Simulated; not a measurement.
**BeNa− (triplet): BHLYP, wB97M-V over a scan of the distance Be1–Na2, aug-cc-pVTZ**

Aim: run BeNa− (triplet) with these functionals over a scan of the distance Be1–Na2, and hold them against the top wave-function level at the same points.

Method: aug-cc-pVTZ, all electrons in the functionals; program: unnamed code, Gaussian basis.

To be run: BHLYP, wB97M-V, at 2.285 Å; 2.489 Å; 2.820 Å; 3.138 Å; 3.356 Å; 3.875 Å; 4.538 Å; 5.151 Å; 6.067 Å; 7.528 Å; 9.389 Å.

46 further runs of the same task are left out: 22 for a known fault of the program, 18 that didn't finish, 6 set aside as unsound or not needed.

## Step 1: The system

The geometry derives from a PBE0/def2-TZVPD stationary point (not a proven minimum). One bond is set to the value named and the two fragments are kept rigid.

2 atoms, charge -1, spin multiplicity 3.

Atoms are counted from 1 here; the program's logs count them from 0.

No contacts short enough for the rule that draws bonds.

No dispersion term is added; wB97M-V holds VV10 nonlocal correlation.

The geometry shown and the zero of energy belong to the point 2.820 Å. The yardstick, FCI, and other wave-function levels (R restricted, U unrestricted, valence and pair active spaces) come from earlier runs.

## Step 2: BHLYP, 2.285 Å

in.yaml reads:

```yaml
crystal:
  periodic: [false, false, false]
  atoms:
    - {symbol: Be, position_ang: [0.000000, 0.000000, 0.000000]}
    - {symbol: Na, position_ang: [0.000000, 0.000000, 2.285000]}
basis:
  gaussian: {orbitals: aug-cc-pVTZ}
total_charge: -1
magnetization: {spin_polarized: true, initial_magnetization: 2}
hamiltonian: {xc: {name: BHLYP}}
```

The run is started by

```
dft run in.yaml --threads 1 --pin off --events-out ev --progress --plain --max-ram 2393MiB
```

Output:

```text
Functional definition: BHLYP
  name "BHLYP"
  cite "Becke, J. Chem. Phys. 98, 1372 (1993) doi:10.1063/1.464304"
  cite "Becke, Phys. Rev. A 38, 3098 (1988) doi:10.1103/PhysRevA.38.3098"
  cite "Lee, Yang & Parr, Phys. Rev. B 37, 785 (1988) doi:10.1103/PhysRevB.37.785"
  parameter a = 0.5
  exchange = (1 - a)*b88_x + a*exact_x
  correlation = lyp_c
533 factors; their error is unknown
mean field evaluation 1: about -4812.0016 eV, gradient 7.7e0 eV
mean field evaluation 2: about -4811.0662 eV, gradient 1.3e1 eV
mean field evaluation 4: about -4814.4741 eV, gradient 1.3e0 eV
mean field evaluation 8: about -4814.6189 eV, gradient 1.5e-1 eV
mean field evaluation 16: about -4814.6195 eV, gradient 1.9e-3 eV
mean field evaluation 32: about -4813.8364 eV, gradient 3.1e0 eV
mean field evaluation 64: about -4814.6195 eV, gradient 2.4e-4 eV
mean field evaluation 96: about -4814.5427 eV, gradient 1.9e-1 eV
mean field evaluation 128: about -4814.2787 eV, gradient 2.0e0 eV
mean field -4814.61947208 eV, -176.9340021328 hartree, gradient 6.3e-6 eV, S^2 2.024250; 13 other end points of the search recorded, 0 dependent functions left out
reference -4814.61957448 eV, -176.9340058959 hartree; 9, 7 occupied and 87, 89 virtual orbitals, 533 factors
Total energy: -4814.61957448 eV, -176.9340058959 hartree
```

Wall time 25 s (1 thread of Arm Neoverse V1, shared host).

From the report: ⟨S²⟩ of the determinant 2.024 (pure triplet: 2.00).

## Step 3: BHLYP, 2.489 Å

Edit in.yaml of step 2 so:

```diff
@@ -4,3 +4,3 @@
     - {symbol: Be, position_ang: [0.000000, 0.000000, 0.000000]}
-    - {symbol: Na, position_ang: [0.000000, 0.000000, 2.285000]}
+    - {symbol: Na, position_ang: [0.000000, 0.000000, 2.489000]}
 basis:
```

Same command.

Output, cut to the lines that bear on the results:

```text
Functional definition: BHLYP
  name "BHLYP"
  cite "Becke, J. Chem. Phys. 98, 1372 (1993) doi:10.1063/1.464304"
  cite "Becke, Phys. Rev. A 38, 3098 (1988) doi:10.1103/PhysRevA.38.3098"
  cite "Lee, Yang & Parr, Phys. Rev. B 37, 785 (1988) doi:10.1103/PhysRevB.37.785"
[...]
533 factors; their error is unknown
[...]
mean field -4814.85731100 eV, -176.9427425519 hartree, gradient 8.0e-6 eV, S^2 2.020168; 15 other end points of the search recorded, 0 dependent functions left out
reference -4814.85741888 eV, -176.9427465163 hartree; 9, 7 occupied and 87, 89 virtual orbitals, 533 factors
Total energy: -4814.85741888 eV, -176.9427465163 hartree
```

Run time: 34 s. Hardware: 1 thread of Arm Neoverse V1, shared host.

From the report: ⟨S²⟩ of the determinant 2.020 (pure triplet: 2.00).

## Step 4: BHLYP, 2.820 Å

Edit in.yaml of step 3 so:

```diff
@@ -4,3 +4,3 @@
     - {symbol: Be, position_ang: [0.000000, 0.000000, 0.000000]}
-    - {symbol: Na, position_ang: [0.000000, 0.000000, 2.489000]}
+    - {symbol: Na, position_ang: [0.000000, 0.000000, 2.819600]}
 basis:
```

The command is unchanged.

Output, cut to the lines that bear on the results:

```text
Functional definition: BHLYP
  name "BHLYP"
  cite "Becke, J. Chem. Phys. 98, 1372 (1993) doi:10.1063/1.464304"
  cite "Becke, Phys. Rev. A 38, 3098 (1988) doi:10.1103/PhysRevA.38.3098"
  cite "Lee, Yang & Parr, Phys. Rev. B 37, 785 (1988) doi:10.1103/PhysRevB.37.785"
[...]
533 factors; their error is unknown
[...]
mean field -4815.03511249 eV, -176.9492766360 hartree, gradient 2.6e-6 eV, S^2 2.007085; 9 other end points of the search recorded, 0 dependent functions left out
reference -4815.03520556 eV, -176.9492800563 hartree; 9, 7 occupied and 87, 89 virtual orbitals, 533 factors
Total energy: -4815.03520556 eV, -176.9492800563 hartree
```

Wall time 22 s (1 thread of Arm Neoverse V1, shared host).

From the report: ⟨S²⟩ of the determinant 2.007 (pure triplet: 2.00).

## Step 5: BHLYP, 3.138 Å

Edit in.yaml of step 4 so:

```diff
@@ -4,3 +4,3 @@
     - {symbol: Be, position_ang: [0.000000, 0.000000, 0.000000]}
-    - {symbol: Na, position_ang: [0.000000, 0.000000, 2.819600]}
+    - {symbol: Na, position_ang: [0.000000, 0.000000, 3.138000]}
 basis:
```

The command is unchanged.

Output, cut to the lines that bear on the results:

```text
Functional definition: BHLYP
  name "BHLYP"
  cite "Becke, J. Chem. Phys. 98, 1372 (1993) doi:10.1063/1.464304"
  cite "Becke, Phys. Rev. A 38, 3098 (1988) doi:10.1103/PhysRevA.38.3098"
  cite "Lee, Yang & Parr, Phys. Rev. B 37, 785 (1988) doi:10.1103/PhysRevB.37.785"
[...]
533 factors; their error is unknown
[...]
mean field -4815.03361350 eV, -176.9492215491 hartree, gradient 4.4e-6 eV, S^2 2.007736; 10 other end points of the search recorded, 0 dependent functions left out
reference -4815.03370957 eV, -176.9492250795 hartree; 9, 7 occupied and 87, 89 virtual orbitals, 533 factors
Total energy: -4815.03370957 eV, -176.9492250795 hartree
```

Run time: 28 s. Hardware: 1 thread of Arm Neoverse V1, shared host.

From the report: ⟨S²⟩ of the determinant 2.008 (pure triplet: 2.00).

From 2.820 Å: +0.001 eV.

## Step 6: BHLYP, 3.356 Å

Edit in.yaml of step 5 so:

```diff
@@ -4,3 +4,3 @@
     - {symbol: Be, position_ang: [0.000000, 0.000000, 0.000000]}
-    - {symbol: Na, position_ang: [0.000000, 0.000000, 3.138000]}
+    - {symbol: Na, position_ang: [0.000000, 0.000000, 3.356000]}
 basis:
```

Launched as before.

Output, cut to the lines that bear on the results:

```text
Functional definition: BHLYP
  name "BHLYP"
  cite "Becke, J. Chem. Phys. 98, 1372 (1993) doi:10.1063/1.464304"
  cite "Becke, Phys. Rev. A 38, 3098 (1988) doi:10.1103/PhysRevA.38.3098"
  cite "Lee, Yang & Parr, Phys. Rev. B 37, 785 (1988) doi:10.1103/PhysRevB.37.785"
[...]
533 factors; their error is unknown
[...]
mean field -4814.99245911 eV, -176.9477091530 hartree, gradient 5.7e-6 eV, S^2 2.007966; 10 other end points of the search recorded, 0 dependent functions left out
reference -4814.99255716 eV, -176.9477127565 hartree; 9, 7 occupied and 87, 89 virtual orbitals, 533 factors
Total energy: -4814.99255716 eV, -176.9477127565 hartree
```

It took 26 s on 1 thread of Arm Neoverse V1, shared host.

From the report: ⟨S²⟩ of the determinant 2.008 (pure triplet: 2.00).

From 2.820 Å: +0.043 eV.

## Step 7: BHLYP, 3.875 Å

Edit in.yaml of step 6 so:

```diff
@@ -4,3 +4,3 @@
     - {symbol: Be, position_ang: [0.000000, 0.000000, 0.000000]}
-    - {symbol: Na, position_ang: [0.000000, 0.000000, 3.356000]}
+    - {symbol: Na, position_ang: [0.000000, 0.000000, 3.875000]}
 basis:
```

Same command.

Output, cut to the lines that bear on the results:

```text
Functional definition: BHLYP
  name "BHLYP"
  cite "Becke, J. Chem. Phys. 98, 1372 (1993) doi:10.1063/1.464304"
  cite "Becke, Phys. Rev. A 38, 3098 (1988) doi:10.1103/PhysRevA.38.3098"
  cite "Lee, Yang & Parr, Phys. Rev. B 37, 785 (1988) doi:10.1103/PhysRevB.37.785"
[...]
533 factors; their error is unknown
[...]
mean field -4814.86988069 eV, -176.9432044792 hartree, gradient 9.2e-6 eV, S^2 2.007540; 10 other end points of the search recorded, 0 dependent functions left out
reference -4814.86998245 eV, -176.9432082189 hartree; 9, 7 occupied and 87, 89 virtual orbitals, 533 factors
Total energy: -4814.86998245 eV, -176.9432082189 hartree
```

Run time: 24 s. Hardware: 1 thread of Arm Neoverse V1, shared host.

From the report: ⟨S²⟩ of the determinant 2.008 (pure triplet: 2.00).

From 2.820 Å: +0.165 eV.

## Step 8: BHLYP, 4.538 Å

Edit in.yaml of step 7 so:

```diff
@@ -4,3 +4,3 @@
     - {symbol: Be, position_ang: [0.000000, 0.000000, 0.000000]}
-    - {symbol: Na, position_ang: [0.000000, 0.000000, 3.875000]}
+    - {symbol: Na, position_ang: [0.000000, 0.000000, 4.538000]}
 basis:
```

Same command.

Output, cut to the lines that bear on the results:

```text
Functional definition: BHLYP
  name "BHLYP"
  cite "Becke, J. Chem. Phys. 98, 1372 (1993) doi:10.1063/1.464304"
  cite "Becke, Phys. Rev. A 38, 3098 (1988) doi:10.1103/PhysRevA.38.3098"
  cite "Lee, Yang & Parr, Phys. Rev. B 37, 785 (1988) doi:10.1103/PhysRevB.37.785"
[...]
533 factors; their error is unknown
[...]
mean field -4814.74944955 eV, -176.9387787164 hartree, gradient 1.4e-6 eV, S^2 2.005340; 10 other end points of the search recorded, 0 dependent functions left out
reference -4814.74955474 eV, -176.9387825824 hartree; 9, 7 occupied and 87, 89 virtual orbitals, 533 factors
Total energy: -4814.74955474 eV, -176.9387825824 hartree
```

It took 27 s on 1 thread of Arm Neoverse V1, shared host.

From the report: ⟨S²⟩ of the determinant 2.005 (pure triplet: 2.00).

From 2.820 Å: +0.286 eV.

## Step 9: BHLYP, 5.151 Å

Edit in.yaml of step 8 so:

```diff
@@ -4,3 +4,3 @@
     - {symbol: Be, position_ang: [0.000000, 0.000000, 0.000000]}
-    - {symbol: Na, position_ang: [0.000000, 0.000000, 4.538000]}
+    - {symbol: Na, position_ang: [0.000000, 0.000000, 5.151000]}
 basis:
```

Same command.

Output, cut to the lines that bear on the results:

```text
Functional definition: BHLYP
  name "BHLYP"
  cite "Becke, J. Chem. Phys. 98, 1372 (1993) doi:10.1063/1.464304"
  cite "Becke, Phys. Rev. A 38, 3098 (1988) doi:10.1103/PhysRevA.38.3098"
  cite "Lee, Yang & Parr, Phys. Rev. B 37, 785 (1988) doi:10.1103/PhysRevB.37.785"
[...]
533 factors; their error is unknown
[...]
mean field -4814.68251677 eV, -176.9363189823 hartree, gradient 6.4e-7 eV, S^2 2.003314; 10 other end points of the search recorded, 0 dependent functions left out
reference -4814.68263765 eV, -176.9363234244 hartree; 9, 7 occupied and 87, 89 virtual orbitals, 533 factors
Total energy: -4814.68263765 eV, -176.9363234244 hartree
```

Wall time 28 s (1 thread of Arm Neoverse V1, shared host).

From the report: ⟨S²⟩ of the determinant 2.003 (pure triplet: 2.00).

From 2.820 Å: +0.353 eV.

## Step 10: BHLYP, 6.067 Å

Edit in.yaml of step 9 so:

```diff
@@ -4,3 +4,3 @@
     - {symbol: Be, position_ang: [0.000000, 0.000000, 0.000000]}
-    - {symbol: Na, position_ang: [0.000000, 0.000000, 5.151000]}
+    - {symbol: Na, position_ang: [0.000000, 0.000000, 6.067000]}
 basis:
```

Launched as before.

Output, cut to the lines that bear on the results:

```text
Functional definition: BHLYP
  name "BHLYP"
  cite "Becke, J. Chem. Phys. 98, 1372 (1993) doi:10.1063/1.464304"
  cite "Becke, Phys. Rev. A 38, 3098 (1988) doi:10.1103/PhysRevA.38.3098"
  cite "Lee, Yang & Parr, Phys. Rev. B 37, 785 (1988) doi:10.1103/PhysRevB.37.785"
[...]
533 factors; their error is unknown
[...]
mean field -4814.62817489 eV, -176.9343219552 hartree, gradient 3.9e-6 eV, S^2 2.001826; 10 other end points of the search recorded, 0 dependent functions left out
reference -4814.62834103 eV, -176.9343280605 hartree; 9, 7 occupied and 87, 89 virtual orbitals, 533 factors
Total energy: -4814.62834103 eV, -176.9343280605 hartree
```

Run time: 29 s. Hardware: 1 thread of Arm Neoverse V1, shared host.

From the report: ⟨S²⟩ of the determinant 2.002 (pure triplet: 2.00).

From 2.820 Å: +0.407 eV.

## Step 11: BHLYP, 7.528 Å

Edit in.yaml of step 10 so:

```diff
@@ -4,3 +4,3 @@
     - {symbol: Be, position_ang: [0.000000, 0.000000, 0.000000]}
-    - {symbol: Na, position_ang: [0.000000, 0.000000, 6.067000]}
+    - {symbol: Na, position_ang: [0.000000, 0.000000, 7.528000]}
 basis:
```

The command is unchanged.

Output, cut to the lines that bear on the results:

```text
Functional definition: BHLYP
  name "BHLYP"
  cite "Becke, J. Chem. Phys. 98, 1372 (1993) doi:10.1063/1.464304"
  cite "Becke, Phys. Rev. A 38, 3098 (1988) doi:10.1103/PhysRevA.38.3098"
  cite "Lee, Yang & Parr, Phys. Rev. B 37, 785 (1988) doi:10.1103/PhysRevB.37.785"
[...]
533 factors; their error is unknown
[...]
mean field -4814.59449744 eV, -176.9330843315 hartree, gradient 2.9e-6 eV, S^2 2.001062; 18 other end points of the search recorded, 0 dependent functions left out
reference -4814.59465559 eV, -176.9330901433 hartree; 9, 7 occupied and 87, 89 virtual orbitals, 533 factors
Total energy: -4814.59465559 eV, -176.9330901433 hartree
```

Run time: 43 s. Hardware: 1 thread of Arm Neoverse V1, shared host.

From the report: ⟨S²⟩ of the determinant 2.001 (pure triplet: 2.00).

From 2.820 Å: +0.441 eV.

## Step 12: BHLYP, 9.389 Å

Edit in.yaml of step 11 so:

```diff
@@ -4,3 +4,3 @@
     - {symbol: Be, position_ang: [0.000000, 0.000000, 0.000000]}
-    - {symbol: Na, position_ang: [0.000000, 0.000000, 7.528000]}
+    - {symbol: Na, position_ang: [0.000000, 0.000000, 9.389000]}
 basis:
```

The command is unchanged.

Output, cut to the lines that bear on the results:

```text
Functional definition: BHLYP
  name "BHLYP"
  cite "Becke, J. Chem. Phys. 98, 1372 (1993) doi:10.1063/1.464304"
  cite "Becke, Phys. Rev. A 38, 3098 (1988) doi:10.1103/PhysRevA.38.3098"
  cite "Lee, Yang & Parr, Phys. Rev. B 37, 785 (1988) doi:10.1103/PhysRevB.37.785"
[...]
533 factors; their error is unknown
[...]
mean field -4814.59200502 eV, -176.9329927367 hartree, gradient 1.1e-6 eV, S^2 2.000777; 21 other end points of the search recorded, 0 dependent functions left out
reference -4814.59217165 eV, -176.9329988604 hartree; 9, 7 occupied and 87, 89 virtual orbitals, 533 factors
Total energy: -4814.59217165 eV, -176.9329988604 hartree
```

Run time: 51 s. Hardware: 1 thread of Arm Neoverse V1, shared host.

From the report: ⟨S²⟩ of the determinant 2.001 (pure triplet: 2.00).

From 2.820 Å: +0.443 eV.

## Step 13: wB97M-V, 2.285 Å

in.yaml reads:

```yaml
crystal:
  periodic: [false, false, false]
  atoms:
    - {symbol: Be, position_ang: [0.000000, 0.000000, 0.000000]}
    - {symbol: Na, position_ang: [0.000000, 0.000000, 2.285000]}
basis:
  gaussian: {orbitals: aug-cc-pVTZ}
total_charge: -1
magnetization: {spin_polarized: true, initial_magnetization: 2}
hamiltonian: {xc: {name: wB97M-V}}
output: {forces: true, orbitals: {seedname: orbitals}}
```

The command is unchanged.

Output, cut to the lines that bear on the results:

```text
Functional definition: wB97M-V
  name "wB97M-V"
  cite "Mardirossian & Head-Gordon, J. Chem. Phys. 144, 214110 (2016) doi:10.1063/1.4952647"
  cite "Becke, J. Chem. Phys. 107, 8554 (1997) doi:10.1063/1.475007"
  cite "Vydrov & Van Voorhis, J. Chem. Phys. 133, 244103 (2010) doi:10.1063/1.3521275"
  # Of w^i u^j: cxij and so on, Table III.
[...]
  gx(w, u) = 1 - cx + cx01*u + cx10*w
  gss(w, u) = css00 + css04*u^4 + css10*w + css20*w^2 + css43*w^4*u^3
  gos(w, u) = cos00 + cos10*w + (cos20 + cos21*u)*w^2 + (cos60 + cos61*u)*w^6
[...]
      + integral(e_c_pw_mod_opposite_spin*gos(b97_w_opposite, b97_u_opposite)) + vv10(b, c)
501 factors; their error is unknown
236 factors; integrals over basis functions are off by at most 8.2e-5 eV
[...]
mean field -4814.19968483 eV, -176.9185752359 hartree, gradient 2.2e-6 eV, S^2 2.008648; 9 other end points of the search recorded, 0 dependent functions left out
[...]
reference -4814.19961491 eV, -176.9185726664 hartree; 9, 7 occupied and 87, 89 virtual orbitals, 501 factors
Total energy: -4814.19961491 eV, -176.9185726664 hartree
Atom 0 at     0.000000     0.000000     0.000000 Å, force    -0.000000     0.000000    -1.495266 eV/Å
Atom 1 at     0.000000     0.000000     2.285000 Å, force     0.000000     0.000000     1.495266 eV/Å
Dipole moment:     0.000000    -0.000000     0.420205 e Å
```

It took 2 min on 1 thread of Arm Neoverse V1, shared host; peak memory 0.37 GiB.

From the report: ⟨S²⟩ of the determinant 2.009 (pure triplet: 2.00).

## Step 14: wB97M-V, 2.489 Å

in.yaml reads:

```yaml
crystal:
  periodic: [false, false, false]
  atoms:
    - {symbol: Be, position_ang: [0.000000, 0.000000, 0.000000]}
    - {symbol: Na, position_ang: [0.000000, 0.000000, 2.489000]}
basis:
  gaussian: {orbitals: aug-cc-pVTZ}
total_charge: -1
magnetization: {spin_polarized: true, initial_magnetization: 2}
hamiltonian: {xc: {name: wB97M-V}}
output: {orbitals: {seedname: orbitals}}
```

The command is unchanged.

Output, cut to the lines that bear on the results:

```text
Functional definition: wB97M-V
  name "wB97M-V"
  cite "Mardirossian & Head-Gordon, J. Chem. Phys. 144, 214110 (2016) doi:10.1063/1.4952647"
  cite "Becke, J. Chem. Phys. 107, 8554 (1997) doi:10.1063/1.475007"
  cite "Vydrov & Van Voorhis, J. Chem. Phys. 133, 244103 (2010) doi:10.1063/1.3521275"
  # Of w^i u^j: cxij and so on, Table III.
[...]
  gx(w, u) = 1 - cx + cx01*u + cx10*w
  gss(w, u) = css00 + css04*u^4 + css10*w + css20*w^2 + css43*w^4*u^3
  gos(w, u) = cos00 + cos10*w + (cos20 + cos21*u)*w^2 + (cos60 + cos61*u)*w^6
[...]
      + integral(e_c_pw_mod_opposite_spin*gos(b97_w_opposite, b97_u_opposite)) + vv10(b, c)
501 factors; their error is unknown
236 factors; integrals over basis functions are off by at most 9.1e-5 eV
[...]
mean field -4814.41667643 eV, -176.9265495302 hartree, gradient 3.8e-6 eV, S^2 2.008822; 7 other end points of the search recorded, 0 dependent functions left out
reference -4814.41661401 eV, -176.9265472362 hartree; 9, 7 occupied and 87, 89 virtual orbitals, 501 factors
Total energy: -4814.41661401 eV, -176.9265472362 hartree
```

Wall time 89 s (1 thread of Arm Neoverse V1, shared host); peak memory 0.33 GiB.

From the report: ⟨S²⟩ of the determinant 2.009 (pure triplet: 2.00).

## Step 15: wB97M-V, 2.820 Å

in.yaml reads:

```yaml
crystal:
  periodic: [false, false, false]
  atoms:
    - {symbol: Be, position_ang: [0.000000, 0.000000, 0.000000]}
    - {symbol: Na, position_ang: [0.000000, 0.000000, 2.819600]}
basis:
  gaussian: {orbitals: aug-cc-pVTZ}
total_charge: -1
magnetization: {spin_polarized: true, initial_magnetization: 2}
hamiltonian: {xc: {name: wB97M-V}}
output: {forces: true, orbitals: {seedname: orbitals}}
```

The command is unchanged.

Output, cut to the lines that bear on the results:

```text
Functional definition: wB97M-V
  name "wB97M-V"
  cite "Mardirossian & Head-Gordon, J. Chem. Phys. 144, 214110 (2016) doi:10.1063/1.4952647"
  cite "Becke, J. Chem. Phys. 107, 8554 (1997) doi:10.1063/1.475007"
  cite "Vydrov & Van Voorhis, J. Chem. Phys. 133, 244103 (2010) doi:10.1063/1.3521275"
  # Of w^i u^j: cxij and so on, Table III.
[...]
  gx(w, u) = 1 - cx + cx01*u + cx10*w
  gss(w, u) = css00 + css04*u^4 + css10*w + css20*w^2 + css43*w^4*u^3
  gos(w, u) = cos00 + cos10*w + (cos20 + cos21*u)*w^2 + (cos60 + cos61*u)*w^6
[...]
      + integral(e_c_pw_mod_opposite_spin*gos(b97_w_opposite, b97_u_opposite)) + vv10(b, c)
501 factors; their error is unknown
236 factors; integrals over basis functions are off by at most 1.1e-4 eV
[...]
mean field -4814.53435289 eV, -176.9308740601 hartree, gradient 5.9e-6 eV, S^2 2.002550; 6 other end points of the search recorded, 0 dependent functions left out
[...]
reference -4814.53413892 eV, -176.9308661969 hartree; 9, 7 occupied and 87, 89 virtual orbitals, 501 factors
Total energy: -4814.53413892 eV, -176.9308661969 hartree
Atom 0 at     0.000000     0.000000     0.000000 Å, force    -0.000000    -0.000000    -0.172538 eV/Å
Atom 1 at     0.000000     0.000000     2.819600 Å, force     0.000000    -0.000000     0.172538 eV/Å
Dipole moment:    -0.000000     0.000000    -0.085415 e Å
```

Run time: 86 s. Hardware: 1 thread of Arm Neoverse V1, shared host; peak memory 0.35 GiB.

From the report: ⟨S²⟩ of the determinant 2.003 (pure triplet: 2.00).

## Step 16: wB97M-V, 3.138 Å

Edit in.yaml of step 15 so:

```diff
@@ -4,3 +4,3 @@
     - {symbol: Be, position_ang: [0.000000, 0.000000, 0.000000]}
-    - {symbol: Na, position_ang: [0.000000, 0.000000, 2.819600]}
+    - {symbol: Na, position_ang: [0.000000, 0.000000, 3.138000]}
 basis:
```

Launched as before.

Output, cut to the lines that bear on the results:

```text
Functional definition: wB97M-V
  name "wB97M-V"
  cite "Mardirossian & Head-Gordon, J. Chem. Phys. 144, 214110 (2016) doi:10.1063/1.4952647"
  cite "Becke, J. Chem. Phys. 107, 8554 (1997) doi:10.1063/1.475007"
  cite "Vydrov & Van Voorhis, J. Chem. Phys. 133, 244103 (2010) doi:10.1063/1.3521275"
  # Of w^i u^j: cxij and so on, Table III.
[...]
  gx(w, u) = 1 - cx + cx01*u + cx10*w
  gss(w, u) = css00 + css04*u^4 + css10*w + css20*w^2 + css43*w^4*u^3
  gos(w, u) = cos00 + cos10*w + (cos20 + cos21*u)*w^2 + (cos60 + cos61*u)*w^6
[...]
      + integral(e_c_pw_mod_opposite_spin*gos(b97_w_opposite, b97_u_opposite)) + vv10(b, c)
501 factors; their error is unknown
236 factors; integrals over basis functions are off by at most 1.1e-4 eV
[...]
mean field -4814.53631625 eV, -176.9309462123 hartree, gradient 1.1e-7 eV, S^2 2.002549; 6 other end points of the search recorded, 0 dependent functions left out
[...]
reference -4814.53609651 eV, -176.9309381370 hartree; 9, 7 occupied and 87, 89 virtual orbitals, 501 factors
Total energy: -4814.53609651 eV, -176.9309381370 hartree
Atom 0 at     0.000000     0.000000     0.000000 Å, force    -0.000000    -0.000000     0.109916 eV/Å
Atom 1 at     0.000000     0.000000     3.138000 Å, force    -0.000000    -0.000000    -0.109916 eV/Å
Dipole moment:     0.000000     0.000000     0.147564 e Å
```

Run time: 1.9 min. Hardware: 1 thread of Arm Neoverse V1, shared host; peak memory 0.35 GiB.

From the report: ⟨S²⟩ of the determinant 2.003 (pure triplet: 2.00).

From 2.820 Å: -0.002 eV.

(Continued in part 2 of 2.)
